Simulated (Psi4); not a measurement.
# SF2 (sulfur difluoride): B3LYP/6-31G(d) (Cartesian functions)

What is the vertical ionisation energy of SF2 (sulfur difluoride) at B3LYP/6-31G* (Cartesian functions)? Input form: a Python script.

The calculation is run with Psi4 1.11.

**What was measured.**

NIST CCCBDB quotes, for the gas: dipole moment 1.05 D.

The results are compared with them further down.

**1. The system as given**

SF2 has 3 atoms, charge 0, and is taken as a singlet. SMILES: `FSF`. The shape is that of a PBE0-D4/def2-TZVP optimisation.

Bond lengths: F1–S2 1.590 Å, S2–F3 1.590 Å. Angles: F1–S2–F3 98.6°.

**2. Energy and gradient at B3LYP/6-31G(d) (Cartesian functions)**

f2s.xyz

```xyz
3
F2S
F      0.440140     1.116450     0.365400
S     -0.601990     0.126530    -0.315250
F      0.161840    -1.242970    -0.050150
```

calc.py

```python
import psi4

psi4.set_memory(2200000000)
psi4.set_num_threads(1)
psi4.core.set_output_file('output.dat', False)

with open('f2s.xyz') as f:
    atoms = ''.join(f.readlines()[2:])
geom = psi4.geometry('0 1\n' + atoms + 'symmetry c1\nno_reorient\nno_com')

psi4.set_options(dict(puream=False, e_convergence=1e-09, d_convergence=1e-08, scf_type='pk', dft_radial_points=99, dft_spherical_points=590))

energy_value, wavefunction = psi4.gradient("b3lyp/6-31G*", molecule=geom, return_wfn=True)
print('gradient / Eh bohr^-1')
print(energy_value.np.round(6))
print(f'energy = {wavefunction.energy():.10f} Eh')
```

Run with:

```sh
$ python calc.py
```

output.dat:

```text
[...]
  Running in c1 symmetry.
[...]
  Nuclear repulsion =  113.601141047721853
[...]
  Multiplicity = 1
[...]
  Nalpha       = 17
  Nbeta        = 17
[...]
    Number of basis functions: 49
[...]
   @RKS iter   1:  -597.75609922791523   -1.37168e-01   7.40364e-03 DIIS/ADIIS
[...]
   @RKS iter  10:  -597.79652359240981   -3.97904e-12   4.84539e-09 DIIS
[...]
    Orbital Energies [Eh]
    ---------------------
    Doubly Occupied:
       1A    -89.017395     2A    -24.735168     3A    -24.735167
       4A     -8.065042     5A     -6.034156     6A     -6.029489
       7A     -6.014408     8A     -1.258258     9A     -1.216038
      10A     -0.731241    11A     -0.556871    12A     -0.514004
      13A     -0.495730    14A     -0.444610    15A     -0.432125
      16A     -0.419415    17A     -0.242712
[...]
  @RKS Final Energy:  -597.79652359240981
   => Energetics <=
    Nuclear Repulsion Energy =            113.6011410477218533
    One-Electron Energy =               -1054.0634027074852384
    Two-Electron Energy =                 380.2847330762697311
    DFT Exchange-Correlation Energy =     -37.6189950089162153
    Empirical Dispersion Energy =           0.0000000000000000
    VV10 Nonlocal Energy =                  0.0000000000000000
    Total Energy =                       -597.7965235924098124
[...]
 Multipole Moments:
 ------------------------------------------------------------------------------------
     Multipole            Electronic (a.u.)      Nuclear  (a.u.)        Total (a.u.)
 ------------------------------------------------------------------------------------
 L = 1.  Multiply by 2.5417464519 to convert [e a0] to [Debye]
 Dipole X            :          7.5720414           -7.9633437           -0.3913023
 Dipole Y            :         -1.5916817            1.6739194            0.0822377
 Dipole Z            :          3.9652341           -4.1701531           -0.2049190
 Magnitude           :                                                    0.4493021
[...]
  -Total Gradient:
     Atom            X                  Y                   Z
    ------   -----------------  -----------------  -----------------
       1       -0.014170232431    -0.016440966789    -0.009587657171
       2        0.023912255863    -0.005028576404     0.012522138393
       3       -0.009701623706     0.021461057031    -0.002913324017
[...]
```

The script printed:

```text
gradient / Eh bohr^-1
[[-0.01417  -0.016441 -0.009588]
 [ 0.023912 -0.005029  0.012522]
 [-0.009702  0.021461 -0.002913]]
energy = -597.7965235924 Eh
```

Run time: 11 s. Hardware: 1 thread of Intel Xeon at 2.50GHz (Skylake/Cascade Lake), shared host; peak memory 0.43 GiB.

**3. The doublet cation, same level**

f2s.xyz is that of step 2.

job.py

```python
import psi4

psi4.set_memory('2200 MB')
psi4.set_num_threads(1)
psi4.set_output_file('psi4.out', False)

with open('f2s.xyz') as f:
    atoms = ''.join(f.readlines()[2:])
m = psi4.geometry('1 2\n' + atoms + 'symmetry c1\nno_reorient\nno_com')

options = {'basis': '6-31G*', 'reference': 'uks', 'puream': False, 'e_convergence': 1e-09, 'd_convergence': 1e-08, 'scf_type': 'pk', 'dft_radial_points': 99, 'dft_spherical_points': 590, 'maxiter': 100}
psi4.set_options(options)

result, w = psi4.gradient("B3LYP", molecule=m, return_wfn=True)
print('gradient / Eh bohr^-1')
print(result.np.round(6))
print(f'energy = {w.energy():.10f} Eh')
for k, v in sorted(psi4.core.scalar_variables().items()):
    print(f'{k:45s} {v:18.10f}')
```

Run with:

```sh
$ python job.py
```

psi4.out:

```text
[...]
  Running in c1 symmetry.
[...]
  Nuclear repulsion =  113.601141047721853
[...]
  Multiplicity = 2
[...]
  Nalpha       = 17
  Nbeta        = 16
[...]
    Number of basis functions: 49
[...]
   @UKS iter   1:  -597.36414936903134    2.54782e-01   8.01730e-03 ADIIS/DIIS
[...]
   @UKS iter  11:  -597.43073991211691   -2.27374e-12   8.95692e-09 DIIS
[...]
   @S^2 Observed:                7.530798530E-01
[...]
    Orbital Energies [Eh]
    ---------------------
    Alpha Occupied:
       1A    -89.434774     2A    -25.079950     3A    -25.079948
       4A     -8.471375     5A     -6.436756     6A     -6.434492
       7A     -6.431794     8A     -1.592566     9A     -1.545945
      10A     -1.087020    11A     -0.882197    12A     -0.842150
      13A     -0.839207    14A     -0.775562    15A     -0.749503
      16A     -0.747906    17A     -0.619564
    Alpha Virtual:
      18A     -0.385237    19A     -0.347786    20A     -0.034610
      21A      0.037019    22A      0.047719    23A      0.056566
      24A      0.279570    25A      0.288827    26A      0.293568
[...]
  @UKS Final Energy:  -597.43073991211691
   => Energetics <=
    Nuclear Repulsion Energy =            113.6011410477218533
    One-Electron Energy =               -1042.1813264596305544
    Two-Electron Energy =                 368.4131231528318153
    DFT Exchange-Correlation Energy =     -37.2636776530401193
    Empirical Dispersion Energy =           0.0000000000000000
    VV10 Nonlocal Energy =                  0.0000000000000000
    Total Energy =                       -597.4307399121169055
[...]
 Multipole Moments:
 ------------------------------------------------------------------------------------
     Multipole            Electronic (a.u.)      Nuclear  (a.u.)        Total (a.u.)
 ------------------------------------------------------------------------------------
 L = 1.  Multiply by 2.5417464519 to convert [e a0] to [Debye]
 Dipole X            :          6.8647755           -7.9633437           -1.0985682
 Dipole Y            :         -1.4430207            1.6739194            0.2308987
 Dipole Z            :          3.5948547           -4.1701531           -0.5752985
 Magnitude           :                                                    1.2614019
[...]
  -Total Gradient:
     Atom            X                  Y                   Z
    ------   -----------------  -----------------  -----------------
       1        0.023574068781     0.015925892493     0.014675362225
       2       -0.042298738451     0.008888243456    -0.022151360985
       3        0.018765971175    -0.024822811573     0.007497628221
[...]
```

Standard output:

```text
gradient / Eh bohr^-1
[[ 0.023574  0.015926  0.014675]
 [-0.042299  0.008888 -0.022151]
 [ 0.018766 -0.024823  0.007498]]
energy = -597.4307399121 Eh
CURRENT ENERGY                                   -597.4307399121
CURRENT REFERENCE ENERGY                         -597.4307399121
DD SOLVATION ENERGY                                 0.0000000000
DFT FUNCTIONAL TOTAL ENERGY                      -597.4307399121
DFT TOTAL ENERGY                                 -597.4307399121
DFT VV10 ENERGY                                     0.0000000000
DFT XC ENERGY                                     -37.2636776530
GRID ELECTRONS ALPHA                               16.9999992449
GRID ELECTRONS BETA                                15.9999993549
GRID ELECTRONS TOTAL                               32.9999985998
NUCLEAR REPULSION ENERGY                          113.6011410477
ONE-ELECTRON ENERGY                             -1042.1813264596
PCM POLARIZATION ENERGY                             0.0000000000
PE ENERGY                                           0.0000000000
SCF ITERATION ENERGY                             -597.4307399121
SCF ITERATIONS                                     11.0000000000
SCF TOTAL ENERGY                                 -597.4307399121
TWO-ELECTRON ENERGY                               368.4131231528
XC GRID RADIAL POINTS                              99.0000000000
XC GRID SPHERICAL POINTS                          590.0000000000
XC GRID TOTAL POINTS                           167202.0000000000
```

It took 18 s on 1 thread of Intel Xeon at 2.50GHz (Skylake/Cascade Lake), shared host; peak memory 0.43 GiB.

**4. Outcome**

Level: B3LYP/6-31G* (Cartesian functions).

| quantity | value |
| --- | --- |
| singlet SF2: total energy | -597.79652 Eh |
| singlet SF2: dipole moment | 1.14 D |
| singlet SF2: HOMO energy | -6.60 eV |
| singlet SF2: LUMO energy | -1.49 eV |
| singlet SF2: HOMO–LUMO gap | 5.11 eV |
| singlet SF2: largest force on an atom | 1.412 eV/Å |
| doublet cation: total energy | -597.43074 Eh |
| doublet cation: HOMO energy (highest over α and β) | -16.86 eV |
| doublet cation: LUMO energy (lowest over α and β) | -13.30 eV |
| doublet cation: ⟨S²⟩ | 0.753 |
| doublet cation: largest force on an atom | 2.497 eV/Å |
| vertical ionisation energy (to the doublet cation) | 9.953 eV |

What this shows: The vertical ionisation energy comes to 9.95 eV (230 kcal/mol). The largest force (singlet SF2) is 1.41 eV/Å: the shape isn't a stationary point for this species at this level. The negative HOMO energy of the first species, 6.60 eV, lies 3.35 eV below that difference. At B3LYP/6-31G*: Experiment gives 1.05 D for the dipole moment (NIST CCCBDB), so the computed value is 0.09 D (9 %) too high.
